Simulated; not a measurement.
# AlCO (quartet): PBE, r2SCAN, PBE0, B3LYP, wB97M-V, B2PLYP over vertical spin and charge gaps, cc-pVTZ


Computed with an electronic-structure code, Gaussian basis. Level: cc-pVTZ, all electrons in the functionals, frozen cores in the correlation of double hybrids and RPA.

To be run: PBE, r2SCAN, PBE0, B3LYP, wB97M-V, B2PLYP, at charge 0, quartet; charge 0, doublet; charge 0, sextet; charge 1, triplet; charge 1, quintet.

10 further runs of the same task are left out: 5 for a known fault of the program, 5 set aside as unsound or not needed.

### Step 1. The geometry

The geometry is a PBE0/def2-TZVP stationary point (not a proven minimum).

3 atoms, charge 0, spin multiplicity 4.

Atoms are counted from 1 here; the program's logs count them from 0.

Bond lengths: C1–Al2 1.893 Å, Al2–O3 1.598 Å. Angles: C1–Al2–O3 180.0°.

No dispersion term is added; wB97M-V holds VV10 nonlocal correlation. B3LYP takes the VWN-RPA correlation.

The geometry shown and the zero of energy belong to the point charge 0, quartet. The yardstick, UCCSD(T), and other wave-function levels (R restricted, U unrestricted, valence and pair active spaces) come from earlier runs.

### Step 2. PBE, charge 0, quartet

Input file in.yaml:

```yaml
crystal:
  periodic: [false, false, false]
  atoms:
    - {symbol: C, position_ang: [0.000000, 0.000000, 1.794300]}
    - {symbol: Al, position_ang: [0.000000, 0.000000, -0.098300]}
    - {symbol: O, position_ang: [0.000000, 0.000000, -1.696000]}
basis:
  gaussian: {orbitals: cc-pVTZ}
magnetization: {spin_polarized: true, initial_magnetization: 3}
hamiltonian: {xc: {name: PBE}}
output: {orbitals: {seedname: orbitals}}
```

The run is started by

```console
$ dft run in.yaml --threads 2 --pin off --events-out ev --progress --plain --max-ram 24576MiB --backend cuda --devices 0, --max-vram 18GiB
```

Output, cut to the lines that bear on the results:

```text
Functional definition: PBE
  name "PBE"
  cite "Perdew, Burke & Ernzerhof, Phys. Rev. Lett. 77, 3865 (1996) doi:10.1103/PhysRevLett.77.3865"
  parent pbe
[...]
604 factors; their error is unknown
[...]
mean field -9669.19139720 eV, -355.3362298338 hartree, gradient 2.6e-5 eV, S^2 3.757503; 3 other end points of the search recorded, 0 dependent functions left out
reference -9669.19143297 eV, -355.3362311482 hartree; 15, 12 occupied and 79, 82 virtual orbitals, 604 factors
Total energy: -9669.19143297 eV, -355.3362311482 hartree
```

It took 4.5 s on 1 × H100 (card shared with other runs) with 2 threads of AMD EPYC 7R13, shared host; peak host memory 0.78 GiB.

From the report: ⟨S²⟩ of the determinant 3.758 (pure quartet: 3.75).

### Step 3. PBE, charge 0, doublet

Changes to in.yaml since step 2:

```diff
@@ -8,3 +8,3 @@
   gaussian: {orbitals: cc-pVTZ}
-magnetization: {spin_polarized: true, initial_magnetization: 3}
+magnetization: {spin_polarized: true, initial_magnetization: 1}
 hamiltonian: {xc: {name: PBE}}
```

The command is unchanged.

Output, cut to the lines that bear on the results:

```text
Functional definition: PBE
  name "PBE"
  cite "Perdew, Burke & Ernzerhof, Phys. Rev. Lett. 77, 3865 (1996) doi:10.1103/PhysRevLett.77.3865"
  parent pbe
[...]
604 factors; their error is unknown
[...]
mean field -9668.80796435 eV, -355.3221389363 hartree, gradient 2.6e-5 eV, S^2 1.494351; 14 other end points of the search recorded, 0 dependent functions left out
reference -9668.80799892 eV, -355.3221402070 hartree; 14, 13 occupied and 80, 81 virtual orbitals, 604 factors
Total energy: -9668.80799892 eV, -355.3221402070 hartree
```

Run time: 4.9 s. Hardware: 1 × H100 (card shared with other runs) with 2 threads of AMD EPYC 7R13, shared host; peak host memory 0.78 GiB.

From the report: ⟨S²⟩ of the determinant 1.494 (pure doublet: 0.75). The determinant is far from a pure spin state, so its energy mixes those of several spin states (harmless only where they are near-degenerate, as at dissociation).

From charge 0, quartet: +8.8 kcal/mol.

### Step 4. PBE, charge 0, sextet

Changes to in.yaml since step 3:

```diff
@@ -8,3 +8,3 @@
   gaussian: {orbitals: cc-pVTZ}
-magnetization: {spin_polarized: true, initial_magnetization: 1}
+magnetization: {spin_polarized: true, initial_magnetization: 5}
 hamiltonian: {xc: {name: PBE}}
```

The command is unchanged.

Output, cut to the lines that bear on the results:

```text
Functional definition: PBE
  name "PBE"
  cite "Perdew, Burke & Ernzerhof, Phys. Rev. Lett. 77, 3865 (1996) doi:10.1103/PhysRevLett.77.3865"
  parent pbe
[...]
604 factors; their error is unknown
[...]
mean field -9665.32304686 eV, -355.1940705807 hartree, gradient 5.5e-5 eV, S^2 8.753095; 5 other end points of the search recorded, 0 dependent functions left out
reference -9665.32308443 eV, -355.1940719614 hartree; 16, 11 occupied and 78, 83 virtual orbitals, 604 factors
Total energy: -9665.32308443 eV, -355.1940719614 hartree
```

It took 2.2 s on 1 × H100 (card shared with other runs) with 2 threads of AMD EPYC 7R13, shared host; peak host memory 0.76 GiB.

From the report: ⟨S²⟩ of the determinant 8.753 (pure sextet: 8.75).

From charge 0, quartet: +89.2 kcal/mol.

### Step 5. PBE, charge 1, triplet

Changes to in.yaml since step 4:

```diff
@@ -8,3 +8,4 @@
   gaussian: {orbitals: cc-pVTZ}
-magnetization: {spin_polarized: true, initial_magnetization: 5}
+total_charge: 1
+magnetization: {spin_polarized: true, initial_magnetization: 2}
 hamiltonian: {xc: {name: PBE}}
```

The command is unchanged.

Output, cut to the lines that bear on the results:

```text
Functional definition: PBE
  name "PBE"
  cite "Perdew, Burke & Ernzerhof, Phys. Rev. Lett. 77, 3865 (1996) doi:10.1103/PhysRevLett.77.3865"
  parent pbe
[...]
604 factors; their error is unknown
[...]
mean field -9659.08913989 eV, -354.9649787253 hartree, gradient 1.3e-5 eV, S^2 2.709328; 8 other end points of the search recorded, 0 dependent functions left out
reference -9659.08917847 eV, -354.9649801429 hartree; 14, 12 occupied and 80, 82 virtual orbitals, 604 factors
Total energy: -9659.08917847 eV, -354.9649801429 hartree
```

It took 5.5 s on 1 × H100 (card shared with other runs) with 2 threads of AMD EPYC 7R13, shared host; peak host memory 0.77 GiB.

From the report: ⟨S²⟩ of the determinant 2.709 (pure triplet: 2.00). The determinant is far from a pure spin state, so its energy mixes those of several spin states (harmless only where they are near-degenerate, as at dissociation).

From charge 0, quartet: +233.0 kcal/mol.

### Step 6. PBE, charge 1, quintet

Changes to in.yaml since step 5:

```diff
@@ -9,3 +9,3 @@
 total_charge: 1
-magnetization: {spin_polarized: true, initial_magnetization: 2}
+magnetization: {spin_polarized: true, initial_magnetization: 4}
 hamiltonian: {xc: {name: PBE}}
```

Launched as before.

Output, cut to the lines that bear on the results:

```text
Functional definition: PBE
  name "PBE"
  cite "Perdew, Burke & Ernzerhof, Phys. Rev. Lett. 77, 3865 (1996) doi:10.1103/PhysRevLett.77.3865"
  parent pbe
[...]
604 factors; their error is unknown
[...]
mean field -9658.79333763 eV, -354.9541081926 hartree, gradient 9.7e-6 eV, S^2 6.003259; 5 other end points of the search recorded, 0 dependent functions left out
reference -9658.79337751 eV, -354.9541096583 hartree; 15, 11 occupied and 79, 83 virtual orbitals, 604 factors
Total energy: -9658.79337751 eV, -354.9541096583 hartree
```

It took 12 s on 1 × H100 (card shared with other runs) with 2 threads of AMD EPYC 7R13, shared host; peak host memory 0.76 GiB.

From the report: ⟨S²⟩ of the determinant 6.003 (pure quintet: 6.00).

From charge 0, quartet: +239.8 kcal/mol.

### Step 7. r2SCAN, charge 0, quartet

Input file in.yaml:

```yaml
crystal:
  periodic: [false, false, false]
  atoms:
    - {symbol: C, position_ang: [0.000000, 0.000000, 1.794300]}
    - {symbol: Al, position_ang: [0.000000, 0.000000, -0.098300]}
    - {symbol: O, position_ang: [0.000000, 0.000000, -1.696000]}
basis:
  gaussian: {orbitals: cc-pVTZ}
magnetization: {spin_polarized: true, initial_magnetization: 3}
hamiltonian: {xc: {name: r2SCAN}}
output: {forces: true}
```

Launched as before.

Output:

```text
Functional definition: r2SCAN
  name "r2SCAN"
  cite "Furness, Kaplan, Ning, Perdew & Sun, J. Phys. Chem. Lett. 11, 8208 (2020) doi:10.1021/acs.jpclett.0c02405"
  cite "Furness, Kaplan, Ning, Perdew & Sun, J. Phys. Chem. Lett. 11, 9248 (2020) doi:10.1021/acs.jpclett.0c03077"
  parent r2scan
  parameter k0 = 0.174
  parameter k1 = 0.065
  parameter a1 = 4.9479
  exchange = r2scan_x(k0 = k0, k1 = k1, a1 = a1)
  correlation = r2scan_c
604 factors; their error is unknown
mean field evaluation 1: about -9662.6352 eV, gradient 5.5e1 eV
mean field evaluation 2: about -9448.1455 eV, gradient 1.4e2 eV
mean field evaluation 4: about -9672.7183 eV, gradient 1.5e1 eV
mean field evaluation 8: about -9674.2489 eV, gradient 4.3e-1 eV
mean field evaluation 16: about -9674.2378 eV, gradient 6.9e-4 eV
mean field evaluation 32: about -9673.2729 eV, gradient 3.7e0 eV
mean field -9674.23781601 eV, -355.5216823045 hartree, gradient 4.1e-5 eV, S^2 3.764754; 3 other end points of the search recorded, 0 dependent functions left out
the calculation of the forces begins
reference -9674.23783097 eV, -355.5216828543 hartree; 15, 12 occupied and 79, 82 virtual orbitals, 604 factors
Total energy: -9674.23783097 eV, -355.5216828543 hartree
Atom 0 at     0.000000     0.000000     1.794300 Å, force     0.000000     0.000000     0.059145 eV/Å
Atom 1 at     0.000000     0.000000    -0.098300 Å, force    -0.000000    -0.000000     0.570428 eV/Å
Atom 2 at     0.000000     0.000000    -1.696000 Å, force     0.000000     0.000000    -0.629574 eV/Å
Dipole moment:     0.000000     0.000000     0.757728 e Å
```

It took 5.5 s on 1 × H100 (card shared with other runs) with 2 threads of AMD EPYC 7R13, shared host; peak host memory 0.8 GiB.

From the report: ⟨S²⟩ of the determinant 3.765 (pure quartet: 3.75).

### Step 8. r2SCAN, charge 0, doublet

Changes to in.yaml since step 7:

```diff
@@ -8,4 +8,3 @@
   gaussian: {orbitals: cc-pVTZ}
-magnetization: {spin_polarized: true, initial_magnetization: 3}
+magnetization: {spin_polarized: true, initial_magnetization: 1}
 hamiltonian: {xc: {name: r2SCAN}}
-output: {forces: true}
```

Same command.

Output, cut to the lines that bear on the results:

```text
Functional definition: r2SCAN
  name "r2SCAN"
  cite "Furness, Kaplan, Ning, Perdew & Sun, J. Phys. Chem. Lett. 11, 8208 (2020) doi:10.1021/acs.jpclett.0c02405"
  cite "Furness, Kaplan, Ning, Perdew & Sun, J. Phys. Chem. Lett. 11, 9248 (2020) doi:10.1021/acs.jpclett.0c03077"
  parent r2scan
[...]
604 factors; their error is unknown
[...]
mean field -9673.70589999 eV, -355.5021347513 hartree, gradient 2.5e-5 eV, S^2 1.605042; 18 other end points of the search recorded, 0 dependent functions left out
reference -9673.70591482 eV, -355.5021352962 hartree; 14, 13 occupied and 80, 81 virtual orbitals, 604 factors
Total energy: -9673.70591482 eV, -355.5021352962 hartree
```

Wall time 13 s (1 × H100 (card shared with other runs) with 2 threads of AMD EPYC 7R13, shared host); peak host memory 0.8 GiB.

From the report: ⟨S²⟩ of the determinant 1.605 (pure doublet: 0.75). The determinant is far from a pure spin state, so its energy mixes those of several spin states (harmless only where they are near-degenerate, as at dissociation).

From charge 0, quartet: +12.3 kcal/mol.

### Step 9. r2SCAN, charge 0, sextet

Changes to in.yaml since step 8:

```diff
@@ -8,3 +8,4 @@
   gaussian: {orbitals: cc-pVTZ}
-magnetization: {spin_polarized: true, initial_magnetization: 1}
+magnetization: {spin_polarized: true, initial_magnetization: 5}
 hamiltonian: {xc: {name: r2SCAN}}
+output: {forces: true}
```

The command is unchanged.

Output:

```text
Functional definition: r2SCAN
  name "r2SCAN"
  cite "Furness, Kaplan, Ning, Perdew & Sun, J. Phys. Chem. Lett. 11, 8208 (2020) doi:10.1021/acs.jpclett.0c02405"
  cite "Furness, Kaplan, Ning, Perdew & Sun, J. Phys. Chem. Lett. 11, 9248 (2020) doi:10.1021/acs.jpclett.0c03077"
  parent r2scan
  parameter k0 = 0.174
  parameter k1 = 0.065
  parameter a1 = 4.9479
  exchange = r2scan_x(k0 = k0, k1 = k1, a1 = a1)
  correlation = r2scan_c
604 factors; their error is unknown
mean field evaluation 1: about -9667.4086 eV, gradient 2.9e1 eV
mean field evaluation 2: about -9659.9116 eV, gradient 5.1e1 eV
mean field evaluation 4: about -9670.6014 eV, gradient 3.4e0 eV
mean field evaluation 8: about -9670.6711 eV, gradient 1.1e-1 eV
mean field evaluation 16: about -9670.6711 eV, gradient 5.5e-5 eV
mean field -9670.67113368 eV, -355.3906091464 hartree, gradient 5.5e-5 eV, S^2 8.757087; 1 other end points of the search recorded, 0 dependent functions left out
the calculation of the forces begins
reference -9670.67114868 eV, -355.3906096976 hartree; 16, 11 occupied and 78, 83 virtual orbitals, 604 factors
Total energy: -9670.67114868 eV, -355.3906096976 hartree
Atom 0 at     0.000000     0.000000     1.794300 Å, force     0.000000     0.000000     0.966062 eV/Å
Atom 1 at     0.000000     0.000000    -0.098300 Å, force    -0.000000    -0.000000     5.068813 eV/Å
Atom 2 at     0.000000     0.000000    -1.696000 Å, force     0.000000     0.000000    -6.034875 eV/Å
Dipole moment:     0.000000     0.000000     0.145852 e Å
```

Run time: 2.1 s. Hardware: 1 × H100 (card shared with other runs) with 2 threads of AMD EPYC 7R13, shared host; peak host memory 0.78 GiB.

From the report: ⟨S²⟩ of the determinant 8.757 (pure sextet: 8.75).

From charge 0, quartet: +82.2 kcal/mol.

### Step 10. r2SCAN, charge 1, triplet

Changes to in.yaml since step 9:

```diff
@@ -8,3 +8,4 @@
   gaussian: {orbitals: cc-pVTZ}
-magnetization: {spin_polarized: true, initial_magnetization: 5}
+total_charge: 1
+magnetization: {spin_polarized: true, initial_magnetization: 2}
 hamiltonian: {xc: {name: r2SCAN}}
```

Launched as before.

Output:

```text
Functional definition: r2SCAN
  name "r2SCAN"
  cite "Furness, Kaplan, Ning, Perdew & Sun, J. Phys. Chem. Lett. 11, 8208 (2020) doi:10.1021/acs.jpclett.0c02405"
  cite "Furness, Kaplan, Ning, Perdew & Sun, J. Phys. Chem. Lett. 11, 9248 (2020) doi:10.1021/acs.jpclett.0c03077"
  parent r2scan
  parameter k0 = 0.174
  parameter k1 = 0.065
  parameter a1 = 4.9479
  exchange = r2scan_x(k0 = k0, k1 = k1, a1 = a1)
  correlation = r2scan_c
604 factors; their error is unknown
mean field evaluation 1: about -9634.9446 eV, gradient 8.5e1 eV
mean field evaluation 2: about -9276.7480 eV, gradient 1.8e2 eV
mean field evaluation 4: about -9490.9422 eV, gradient 1.4e2 eV
mean field evaluation 8: about -9649.3506 eV, gradient 4.0e1 eV
mean field evaluation 16: about -9664.2822 eV, gradient 1.4e-3 eV
mean field evaluation 32: about -9658.0145 eV, gradient 2.8e1 eV
mean field evaluation 64: about -9664.0752 eV, gradient 5.8e0 eV
mean field evaluation 96: about -9663.7067 eV, gradient 1.9e-2 eV
mean field -9664.28223048 eV, -355.1558212844 hartree, gradient 1.6e-5 eV, S^2 2.889808; 7 other end points of the search recorded, 0 dependent functions left out
the calculation of the forces begins
reference -9664.28224567 eV, -355.1558218427 hartree; 14, 12 occupied and 80, 82 virtual orbitals, 604 factors
Total energy: -9664.28224567 eV, -355.1558218427 hartree
Atom 0 at     0.000000     0.000000     1.794300 Å, force     0.000000     0.000000    -0.403779 eV/Å
Atom 1 at     0.000000     0.000000    -0.098300 Å, force    -0.000000    -0.000000     4.209165 eV/Å
Atom 2 at     0.000000     0.000000    -1.696000 Å, force    -0.000000     0.000000    -3.805386 eV/Å
Dipole moment:     0.000000     0.000000     0.575721 e Å
```

It took 11 s on 1 × H100 (card shared with other runs) with 2 threads of AMD EPYC 7R13, shared host; peak host memory 0.79 GiB.

From the report: ⟨S²⟩ of the determinant 2.890 (pure triplet: 2.00). The determinant is far from a pure spin state, so its energy mixes those of several spin states (harmless only where they are near-degenerate, as at dissociation).

From charge 0, quartet: +229.6 kcal/mol.

### Step 11. r2SCAN, charge 1, quintet

Changes to in.yaml since step 10:

```diff
@@ -9,3 +9,3 @@
 total_charge: 1
-magnetization: {spin_polarized: true, initial_magnetization: 2}
+magnetization: {spin_polarized: true, initial_magnetization: 4}
 hamiltonian: {xc: {name: r2SCAN}}
```

The command is unchanged.

Output:

```text
Functional definition: r2SCAN
  name "r2SCAN"
  cite "Furness, Kaplan, Ning, Perdew & Sun, J. Phys. Chem. Lett. 11, 8208 (2020) doi:10.1021/acs.jpclett.0c02405"
  cite "Furness, Kaplan, Ning, Perdew & Sun, J. Phys. Chem. Lett. 11, 9248 (2020) doi:10.1021/acs.jpclett.0c03077"
  parent r2scan
  parameter k0 = 0.174
  parameter k1 = 0.065
  parameter a1 = 4.9479
  exchange = r2scan_x(k0 = k0, k1 = k1, a1 = a1)
  correlation = r2scan_c
604 factors; their error is unknown
mean field evaluation 1: about -9653.9808 eV, gradient 5.3e1 eV
mean field evaluation 2: about -9596.6947 eV, gradient 1.1e2 eV
mean field evaluation 4: about -9662.8228 eV, gradient 1.4e1 eV
mean field evaluation 8: about -9664.1965 eV, gradient 1.3e-1 eV
mean field evaluation 16: about -9664.1820 eV, gradient 2.5e-5 eV
mean field -9664.18196931 eV, -355.1521367544 hartree, gradient 2.7e-5 eV, S^2 6.005770; 1 other end points of the search recorded, 0 dependent functions left out
the calculation of the forces begins
reference -9664.18198426 eV, -355.1521373038 hartree; 15, 11 occupied and 79, 83 virtual orbitals, 604 factors
Total energy: -9664.18198426 eV, -355.1521373038 hartree
Atom 0 at     0.000000     0.000000     1.794300 Å, force     0.000000     0.000000    -0.712985 eV/Å
Atom 1 at     0.000000     0.000000    -0.098300 Å, force    -0.000000    -0.000000     5.254474 eV/Å
Atom 2 at     0.000000     0.000000    -1.696000 Å, force    -0.000000     0.000000    -4.541489 eV/Å
Dipole moment:     0.000000     0.000000     0.382953 e Å
```

It took 6.5 s on 1 × H100 (card shared with other runs) with 2 threads of AMD EPYC 7R13, shared host; peak host memory 0.79 GiB.

From the report: ⟨S²⟩ of the determinant 6.006 (pure quintet: 6.00).

From charge 0, quartet: +231.9 kcal/mol.

### Step 12. PBE0, charge 0, quartet

Changes to in.yaml since step 11:

```diff
@@ -8,5 +8,4 @@
   gaussian: {orbitals: cc-pVTZ}
-total_charge: 1
-magnetization: {spin_polarized: true, initial_magnetization: 4}
-hamiltonian: {xc: {name: r2SCAN}}
-output: {forces: true}
+magnetization: {spin_polarized: true, initial_magnetization: 3}
+hamiltonian: {xc: {name: PBE0}}
+output: {forces: true, orbitals: {seedname: orbitals}}
```

The command is unchanged.

Output, cut to the lines that bear on the results:

```text
Functional definition: PBE0
  name "PBE0"
  cite "Adamo & Barone, J. Chem. Phys. 110, 6158 (1999) doi:10.1063/1.478522"
  cite "Perdew, Burke & Ernzerhof, Phys. Rev. Lett. 77, 3865 (1996) doi:10.1103/PhysRevLett.77.3865"
  parent pbe
[...]
625 factors; their error is unknown
[...]
mean field -9669.58576458 eV, -355.3507225678 hartree, gradient 4.0e-5 eV, S^2 3.761158; 1 other end points of the search recorded, 0 dependent functions left out
[...]
reference -9669.58579232 eV, -355.3507235871 hartree; 15, 12 occupied and 79, 82 virtual orbitals, 625 factors
Total energy: -9669.58579232 eV, -355.3507235871 hartree
Atom 0 at     0.000000     0.000000     1.794300 Å, force    -0.000000    -0.000000     0.071154 eV/Å
Atom 1 at     0.000000     0.000000    -0.098300 Å, force    -0.000000     0.000000     0.251423 eV/Å
Atom 2 at     0.000000     0.000000    -1.696000 Å, force     0.000000    -0.000000    -0.322577 eV/Å
Dipole moment:     0.000000     0.000000     0.803493 e Å
```

It took 5.5 s on 1 × H100 (card shared with other runs) with 2 threads of AMD EPYC 7R13, shared host; peak host memory 0.79 GiB.

From the report: ⟨S²⟩ of the determinant 3.761 (pure quartet: 3.75).

### Step 13. PBE0, charge 0, doublet

Changes to in.yaml since step 12:

```diff
@@ -8,4 +8,4 @@
   gaussian: {orbitals: cc-pVTZ}
-magnetization: {spin_polarized: true, initial_magnetization: 3}
+magnetization: {spin_polarized: true, initial_magnetization: 1}
 hamiltonian: {xc: {name: PBE0}}
-output: {forces: true, orbitals: {seedname: orbitals}}
+output: {orbitals: {seedname: orbitals}}
```

The command is unchanged.

Output, cut to the lines that bear on the results:

```text
Functional definition: PBE0
  name "PBE0"
  cite "Adamo & Barone, J. Chem. Phys. 110, 6158 (1999) doi:10.1063/1.478522"
  cite "Perdew, Burke & Ernzerhof, Phys. Rev. Lett. 77, 3865 (1996) doi:10.1103/PhysRevLett.77.3865"
  parent pbe
[...]
625 factors; their error is unknown
[...]
mean field -9669.08363318 eV, -355.3322695792 hartree, gradient 2.4e-5 eV, S^2 1.546179; 10 other end points of the search recorded, 0 dependent functions left out
reference -9669.08366008 eV, -355.3322705678 hartree; 14, 13 occupied and 80, 81 virtual orbitals, 625 factors
Total energy: -9669.08366008 eV, -355.3322705678 hartree
```

It took 4.4 s on 1 × H100 (card shared with other runs) with 2 threads of AMD EPYC 7R13, shared host; peak host memory 0.79 GiB.

From the report: ⟨S²⟩ of the determinant 1.546 (pure doublet: 0.75). The determinant is far from a pure spin state, so its energy mixes those of several spin states (harmless only where they are near-degenerate, as at dissociation).

From charge 0, quartet: +11.6 kcal/mol.

Orbitals, density, ELF and potential are computed afterwards from the orbital file.

Frontier orbitals at PBE0/cc-pVTZ (alpha spin), with the share of their density that lies nearest to each atom:

| orbital | energy (eV) | lies on |
| --- | --- | --- |
| HOMO | -7.93 | O3 83 %; Al2 15 % |
| LUMO | -4.82 | C1 75 %; Al2 16 %; O3 9 % |

ELF in a plane through or near 3 of the atoms.

Ten even steps from '0' (0.00) to '9' (0.93):
```
0000000000000000000000000000
0000000000000000000000000000
0000000001111110000000000000
0000000112333222100001000000
0000001223444322211112110000
0000012445564223432245431000
0000135677762113665567753000
0000257888860001886679875100
0001368977844861895259986200
0001478813836782792539997200
0001478823837682791749997200
0001368978844861895149987200
0000257888861111786689986100
0000135677762112665578864000
0000012445564222332356542000
0000001223454221111123210000
0000000112333211000011100000
0000000001111100000000000000
0000000000000000000000000000
0000000000000000000000000000
```
The map spans 8.8 Å across and 5.2 Å up, centred on the molecule. Atoms in the plane (x, y in Å): C1 (1.8, 0.0), Al2 (-0.1, 0.0), O3 (-1.7, 0.0).

On the surface of density 0.002 e/bohr³ the electrostatic potential runs from -2.26 V near O3 to 3.07 V near Al2.

The spin density lies nearest to C1 81 %; Al2 11 %; O3 8 % (both signs).

[end of part 1 of 3]
